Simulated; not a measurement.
# Computed properties of MnPt

MnPt:
```cif
data_Mn2Pt2
_chemical_formula_sum 'Mn2 Pt2'
_space_group_name_H-M_alt 'P 1'
_space_group_IT_number 1
_cell_length_a 4.00962
_cell_length_b 4.00962
_cell_length_c 3.66166
_cell_angle_alpha 90.000
_cell_angle_beta 90.000
_cell_angle_gamma 90.000
loop_
_space_group_symop_operation_xyz
  'x, y, z'
loop_
_atom_site_label
_atom_site_type_symbol
_atom_site_fract_x
_atom_site_fract_y
_atom_site_fract_z
_atom_site_occupancy
Mn1 Mn 0.00000 0.00000 0.00000 1
Mn2 Mn 0.50000 0.50000 0.00000 1
Pt1 Pt 0.50000 0.00000 0.50000 1
Pt2 Pt 0.00000 0.50000 0.50000 1
```
The run is spin-polarised; directions of the spins, atom by atom: ↑ ↓ 0 0.

Space group P4/mmm (No. 123), L1₀ or tetragonal B2; conventional cell a = b = 2.835 Å, c = 3.662 Å, α = β = γ = 90.00°.

Method: r²SCAN in a plane-wave PAW code. The cell and atoms are relaxed at this level. Other levels are named where they apply.

### Cell and energy

| Property | Value |
|---|---|
| Volume per atom | 14.72 Å³ |
| Density | 14.10 g/cm³ |
| Formation energy from the elements (no fitted shifts) | -0.77 eV/atom |

### Electronic structure

| Quantity | Result |
|---|---|
| Electronic character | metallic (no gap) |
| Density of states at the Fermi level | 0.08 states/eV per atom (mean over ±0.08 eV) |

### Magnetism

| Item | Result |
|---|---|
| Magnetic order | antiferromagnetic |
| Net moment | 0.00 μB per atom |

### Mechanics

| Quantity | Value |
|---|---|
| Bulk modulus (Birch–Murnaghan fit) | 179 GPa |
| Pressure derivative B′ | 5.0 |

### Charges

| Property | Result |
|---|---|
| Bader charges | Mn +0.96, Pt -0.96 e |

Measured values beside these (the calculation is for a static lattice, so differences also hold thermal and zero-point effects unless the basis says static lattice):

| quantity | measured | r²SCAN | basis and source |
|---|---|---|---|
| ΔH_f (eV/atom) | -0.56 | -0.77 | room temperature; 298 K; as given in Amanda Wang, Ryan Kingsbury, Matthew McDermott et al., Scientific Reports (2021), doi:10.1038/s41598-021-94550-5 |

The start of the workflow was typed in or built on a structure type; the Crystallography Open Database files this formula in space group No. 123, but the cells were not matched. Whether it is the stable phase at ambient conditions was not checked. Symmetry was held in the r²SCAN relaxation, as lowered by the spin order; its stability against distortions is not shown here. Spin order of the final state: antiferromagnetic, chosen from 5 collinear starts compared on coarse meshes (ties went to the first, and starts can fall back to one state), not a proven ground state. Other orbital occupations within this spin state were not tried. For itinerant 3d metals, meta-GGAs of the SCAN family and hybrids are commonly reported to give too large moments. Point labels and valley counts follow the cell and symmetry of the run, lower than the named group. Axis ratios of metals converge slowly with the k-mesh, so a and c are less sure than the volume. The references are the lowest solids computed at this level, not always the standard phases. The manganese reference at this level is a Cmcm phase, not α-Mn. Scalar-relativistic: spin–orbit coupling is off unless named, which matters more the heavier the elements.

Potentials: the earlier of the program's two PAW sets. The files were generated under PBE; for other functionals the program regenerates the frozen cores, and for LDA and PBEsol the local potential too.
